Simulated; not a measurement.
# CCl₃F: energies up the ladder

Wanted for CCl₃F: energies up the ladder.

Computed with an electronic-structure code (the levels named in each step, unless a step's input says otherwise).

**1. The starting structure**

Bond lengths: F1–C2 1.337 Å, C2–Cl3 1.771 Å, C2–Cl4 1.772 Å, C2–Cl5 1.771 Å. Angles: F1–C2–Cl3 108.6°, F1–C2–Cl4 108.6°, F1–C2–Cl5 108.5°, Cl3–C2–Cl4 110.4°, Cl3–C2–Cl5 110.4°, Cl4–C2–Cl5 110.4°.

As a file:

```xyz
5

F    -0.0041   -0.0255    1.5883
C    -0.0004   -0.0041    0.2514
Cl    1.5165   -0.7177   -0.3193
Cl   -1.3828   -0.9456   -0.3324
Cl   -0.1307    1.6789   -0.2846
```

**2. A rough first relaxation, PBE-D4/def2-SVP**

input.yaml

```yaml
crystal:
  periodic: [false, false, false]
  atoms:
    - { symbol: F, position_ang: [-0.00407, -0.02547, 1.58832] }
    - { symbol: C, position_ang: [-0.00038, -0.00412, 0.25144] }
    - { symbol: Cl, position_ang: [1.51654, -0.71769, -0.3193] }
    - { symbol: Cl, position_ang: [-1.38283, -0.94563, -0.33242] }
    - { symbol: Cl, position_ang: [-0.13071, 1.67894, -0.2846] }
basis:
  gaussian: { orbitals: def2-SVP }
hamiltonian:
  xc: pbe
  dispersion: d4
relax:
  f_tol: 0.03
  max_steps: 200
```

On the command line:

```sh
$ dft run input.yaml --threads 4 --pin off --max-ram 10240MiB --backend cpu --events-out ev --progress --plain --runs-dir out
```

Further steps of the session: Relaxation, PBE0-D4/def2-TZVPP; Frequencies, PBE0-D4/def2-TZVPP; Single point, PBE-D4/def2-TZVPP; Single point, r2SCAN-D4/def2-TZVPP; Single point, B3LYP-D4/def2-TZVPP; Single point, wB97M-V/def2-TZVPP; Single point, B2PLYP/def2-TZVPP; Single point, LDA/def2-TZVPP; Single point, PBE0-D4/def2-SVP; Single point, PBE-D4/def2-SVP; Single point, CCSD(T)/def2-TZVPP; Single point, MP2/def2-QZVPP.

**Question.** What will these runs give? Wanted: F1–C2 at PBE0-D4/def2-TZVPP; C2–Cl3 at PBE0-D4/def2-TZVPP; C2–Cl4 at PBE0-D4/def2-TZVPP; frequencies at PBE0-D4/def2-TZVPP; energy at CCSD(T)/CBS.

**Answer**, as computed:

| quantity | value |
| --- | --- |
| F1–C2 at PBE0-D4/def2-TZVPP | 1.333 Å |
| C2–Cl3 at PBE0-D4/def2-TZVPP | 1.760 Å |
| C2–Cl4 at PBE0-D4/def2-TZVPP | 1.760 Å |
| frequencies at PBE0-D4/def2-TZVPP | 244 to 1119 cm⁻¹ |
| energy at CCSD(T)/CBS | -41283.742 eV |

In words: A measured dipole moment of CCl3F is 0.46 D (NIST CCCBDB Release 22 (SRD 101), experimental dipoles); the calculated 0.36 D misses it by -20.9 %. That is PBE0-D4/def2-TZVPP. No mode is imaginary, so the geometry is a minimum. These totals serve in differences with atoms or fragments at the same level; alone they don't rank the methods.

**Sources of the measured values.**

NIST CCCBDB Release 22 (SRD 101), experimental dipoles reports, for the gas of CCl3F: dipole moment 0.46 D.

Timing: 13 of the runs behind this (inputs of 5 atoms) took 0.49 to 45 s of wall time each (median 2.7 s), on 4 threads of Intel Xeon at 2.7 GHz. Of these: PBE-D4/def2-SVP single point, 0.49 s; PBE0-D4/def2-SVP single point, 0.88 s; B3LYP-D4/def2-TZVPP single point, 1.8 s; wB97M-V/def2-TZVPP single point, 4.1 s; CCSD(T)/def2-TZVPP single point, 13 s; PBE0-D4/def2-TZVPP vibrational analysis, 45 s. The times give a sense of scale, and aren't a controlled comparison. The hosts were shared, so the times are rough. The program was a development build.
